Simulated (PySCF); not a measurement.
# BCl2 (SMILES Cl[B]Cl): UPBE/def2-TZVP

What is the energy change on altering one bond length of BCl2 at UPBE/def2-TZVP? The job is set up through a Python script.

The calculation is run with PySCF 2.14.0.

2 further runs of the same task are left out: 2 set aside as unsound or not needed. Runs told in other sessions of the task aren't counted.

### 1 The structure to begin with

BCl2: 3 atoms, total charge 0, spin state doublet. As SMILES, `Cl[B]Cl`. The coordinates come from a PBE0-D4/def2-TZVP relaxation.

Bond lengths: Cl1–B2 1.720 Å, B2–Cl3 1.720 Å. Angles: Cl1–B2–Cl3 125.4°.

### 2 The energy at UPBE/def2-TZVP

The input, job.py:

```python
from pyscf import gto, dft

mol = gto.Mole()
mol.atom = [
    ('Cl', (0.371500, -1.525600, 0.030000)),
    ('B', (-0.463900, -0.050300, -0.256900)),
    ('Cl', (0.081500, 1.511100, 0.213700)),
]
mol.max_memory = 1860
mol.basis = 'def2-tzvp'
mol.verbose = 4
mol.spin = 1
mol.charge = 0
mol.build()

mf = dft.UKS(mol)
mf.xc = 'pbe'
mf.conv_tol = 1e-10
mf.grids.level = 5
mf.kernel()
if not mf.converged:
    mf = mf.newton().run(mf.mo_coeff, mf.mo_occ)

e_final = mf.e_tot
print(f'total energy: {e_final:.8f} hartree')
```

Started as:

```bash
$ OMP_NUM_THREADS=1 python job.py
```

Output:

```text
PySCF version 2.14.0

[INPUT] num. atoms = 3
[INPUT] num. electrons = 39
[INPUT] charge = 0
[INPUT] spin (= nelec alpha-beta = 2S) = 1
[INPUT] symmetry False subgroup None
[INPUT] Mole.unit = angstrom
[INPUT] Symbol           X                Y                Z      unit          X                Y                Z       unit  Magmom
[INPUT]  1 Cl     0.371500000000  -1.525600000000   0.030000000000 AA    0.702033255276  -2.882966175636   0.056691783737 Bohr   0.0
[INPUT]  2 B     -0.463900000000  -0.050300000000  -0.256900000000 AA   -0.876643949186  -0.095053224066  -0.485470641401 Bohr   0.0
[INPUT]  3 Cl     0.081500000000   1.511100000000   0.213700000000 AA    0.154012679152   2.855565146830   0.403834472820 Bohr   0.0

nuclear repulsion = 102.359078510122
number of shells = 37
number of NR pGTOs = 172
number of NR cGTOs = 105
basis = def2-tzvp
ecp = {}

******** <class 'pyscf.dft.uks.UKS'> ********
method = UKS
initial guess = minao
damping factor = 0
level_shift factor = 0
DIIS = <class 'pyscf.scf.diis.CDIIS'>
diis_start_cycle = 1
diis_space = 8
diis_damp = 0
SCF conv_tol = 1e-10
SCF conv_tol_grad = None
SCF max_cycles = 50
direct_scf = True
direct_scf_tol = 1e-13
number electrons alpha = 20  beta = 19
XC library pyscf.dft.libxc version 7.0.0
    S. Lehtola, C. Steigemann, M. J.T. Oliveira, and M. A.L. Marques.,  SoftwareX 7, 1–5 (2018)
XC functionals = pbe
    J. P. Perdew, K. Burke, and M. Ernzerhof.,  Phys. Rev. Lett. 77, 3865 (1996)
    J. P. Perdew, K. Burke, and M. Ernzerhof.,  Phys. Rev. Lett. 78, 1396 (1997)
    J. P. Perdew, K. Burke, and M. Ernzerhof.,  Phys. Rev. Lett. 77, 3865 (1996)
    J. P. Perdew, K. Burke, and M. Ernzerhof.,  Phys. Rev. Lett. 78, 1396 (1997)
radial grids:
    Treutler-Ahlrichs [JCP 102, 346 (1995); DOI:10.1063/1.469408] (M4) radial grids

becke partition: Becke, JCP 88, 2547 (1988); DOI:10.1063/1.454033
pruning grids: <function nwchem_prune>
grids dens level: 5
symmetrized grids: False
atomic radii adjust function: <function treutler_atomic_radii_adjust>
small_rho_cutoff = 0
Set gradient conv threshold to 1e-05
tot grids = 129256
init E= -945.153740290246
[... the frontier-level lines of each cycle are left out ...]

cycle= 1 E= -944.862998464225  delta_E= 0.291  |g|= 0.139  |ddm|= 1.29
cycle= 2 E= -944.861492354207  delta_E= 0.00151  |g|= 0.152  |ddm|= 0.296
cycle= 3 E= -944.871852419749  delta_E= -0.0104  |g|= 0.054  |ddm|= 0.153
cycle= 4 E= -944.872997618587  delta_E= -0.00115  |g|= 0.025  |ddm|= 0.0612
cycle= 5 E= -944.873356829584  delta_E= -0.000359  |g|= 0.00291  |ddm|= 0.0204
cycle= 6 E= -944.873362360822  delta_E= -5.53e-06  |g|= 0.001  |ddm|= 0.00463
cycle= 7 E= -944.873362910022  delta_E= -5.49e-07  |g|= 0.000174  |ddm|= 0.000812
cycle= 8 E= -944.873362935036  delta_E= -2.5e-08  |g|= 4.26e-05  |ddm|= 0.000236
cycle= 9 E= -944.873362936605  delta_E= -1.57e-09  |g|= 9.86e-06  |ddm|= 8.18e-05
cycle= 10 E= -944.873362936667  delta_E= -6.23e-11  |g|= 4.59e-06  |ddm|= 1.71e-05
Extra cycle  E= -944.873362936639  delta_E= 2.75e-11  |g|= 8.38e-06  |ddm|= 1.13e-05
converged SCF energy = -944.873362936639  <S^2> = 0.75307599  2S+1 = 2.0030736
total energy: -944.87336294 hartree
```

Wall time 22 s (1 thread of Arm Neoverse V1, shared host); peak memory 0.54 GiB.

### 3 The distorted shape at the same level

The input, run.py:

```python
from pyscf import gto, dft

mol = gto.M(
    atom='''
Cl     0.186731    -4.358200    -0.387938
B     -1.391946    -1.570287    -0.930101
Cl     0.154013     2.855565     0.403834
''',
    verbose=3,
    max_memory=1860,
    unit='bohr',
    charge=0,
    spin=1,
    basis='def2-tzvp',
)

calc0 = dft.UKS(mol)
calc0.xc = 'pbe'
calc0.conv_tol = 1e-10
calc0.grids.level = 5
calc0.kernel()
if not calc0.converged:
    calc0 = calc0.newton().run(calc0.mo_coeff, calc0.mo_occ)

e_tot = calc0.e_tot
print('E = %.10f Eh' % e_tot)
```

Started as:

```bash
$ OMP_NUM_THREADS=1 python run.py
```

Output:

```text
converged SCF energy = -944.789978148934  <S^2> = 0.76155318  2S+1 = 2.01152
E = -944.7899781489 Eh
```

Wall time 26 s (1 thread of Arm Neoverse V1, shared host); peak memory 0.54 GiB.

### 4 What came out

At UPBE/def2-TZVP:

| quantity | value |
| --- | --- |
| first shape: total energy | -944.87336 Eh |
| first shape: dipole moment | 0.44 D |
| first shape: HOMO energy (highest over α and β) | -5.10 eV |
| first shape: LUMO energy (lowest over α and β) | -2.94 eV |
| first shape: ⟨S²⟩ | 0.753 |
| distorted shape: total energy | -944.78998 Eh |
| distorted shape: dipole moment | 4.07 D |
| distorted shape: HOMO energy (highest over α and β) | -6.73 eV |
| distorted shape: LUMO energy (lowest over α and β) | -5.27 eV |
| distorted shape: ⟨S²⟩ | 0.762 |
| energy change with the B2–Cl3 bond stretched from 1.720 to 2.579 Å | 2.269 eV |

**Reading.** With the B2–Cl3 bond stretched from 1.720 to 2.579 Å the energy rises by 2.27 eV (219 kJ/mol). The first shape isn't relaxed at this level, so the change isn't measured from a minimum. Mulliken charges (first shape) run from -0.05 on Cl1 to +0.09 on B2. Mulliken charges (distorted shape) run from -0.27 on Cl3 to +0.20 on B2; they depend strongly on the basis.
